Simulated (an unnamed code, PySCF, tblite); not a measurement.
## Cubic BN, band gap

Reference value: 6.2 eV (measured, 300 K, not corrected to a static lattice; as tabulated in arXiv:1206.3780).

```json
[
 {"level (code)": "GFN2-xTB (tblite)", "value (eV)": "6.67", "cell (Å³/atom)": "6.04", "difference (eV)": "+0.47"},
 {"level (code)": "LDA (unnamed code)", "value (eV)": "4.36 (indirect)", "cell (Å³/atom)": "5.91", "difference (eV)": "-1.84"},
 {"level (code)": "PBE (unnamed code)", "value (eV)": "4.47 (indirect)", "cell (Å³/atom)": "5.91", "difference (eV)": "-1.73"},
 {"level (code)": "PBEsol (unnamed code)", "value (eV)": "4.29 (indirect)", "cell (Å³/atom)": "5.91", "difference (eV)": "-1.91"},
 {"level (code)": "PBEsol-D3(BJ) (unnamed code)", "value (eV)": "4.31 (indirect)", "cell (Å³/atom)": "5.80", "difference (eV)": "-1.89"},
 {"level (code)": "r²SCAN+rVV10 (unnamed code)", "value (eV)": "4.96 (indirect)", "cell (Å³/atom)": "5.86", "difference (eV)": "-1.24"},
 {"level (code)": "LC-ωPBE (unnamed code)", "value (eV)": "11.24 (indirect)", "cell (Å³/atom)": "5.78", "difference (eV)": "+5.04"},
 {"level (code)": "r²SCANh (unnamed code)", "value (eV)": "5.74 (indirect)", "cell (Å³/atom)": "5.91", "difference (eV)": "-0.46"},
 {"level (code)": "Hartree–Fock (unnamed code)", "value (eV)": "13.72 (indirect)", "cell (Å³/atom)": "5.91", "difference (eV)": "+7.52"},
 {"level (code)": "G0W0@PBE (PySCF)", "value (eV)": "6.38 ± 0.06", "cell (Å³/atom)": "5.91", "difference (eV)": "+0.18"},
 {"level (code)": "G0W0@PBE0 (PySCF)", "value (eV)": "7.01 ± 0.07", "cell (Å³/atom)": "5.91", "difference (eV)": "+0.81"},
 {"level (code)": "QSGW@PBE (PySCF)", "value (eV)": "7.00 ± 0.2", "cell (Å³/atom)": "5.91", "difference (eV)": "+0.80"}
]
```

Leaving aside GFN2-xTB (doubt noted below): Once the reference is moved by up to 0.43 eV (a margin picked here for doubts on the reference and the settings, and for temperature and zero-point motion) and values within 0.03 eV count as equal, the nearest can be G0W0@PBE (+0.18 eV) or r²SCANh (-0.46 eV). Among them Hartree–Fock (+7.52 eV) misses by most.

Density-functional gaps are differences of (generalised) Kohn–Sham levels of a static lattice; semilocal ones lie below quasiparticle gaps as a rule. Measured gaps hold zero-point and thermal shifts unless a correction is named.  A ± on a computed value is a rough bar: the spread of its extrapolation, a floor set from checks against published values, or a statistical error. GFN2-xTB: the gap is read on the k mesh or supercell of the run alone and can be too large. GFN2-xTB: the method was fitted mainly to molecules. Values are at the measured cell; GFN2-xTB at the level's own equilibrium cell; PBEsol-D3(BJ) at the level's own relaxed cell; r²SCAN+rVV10 at the level's own relaxed cell; LC-ωPBE at the level's own relaxed cell. Cutoffs and k meshes differ between the levels. The unnamed code's density-functional and Hartree–Fock values are scalar-relativistic unless marked +SOC, with PAW data made under PBE.

Differences are worked out from the printed values.

The unnamed code is a program for electronic structure.
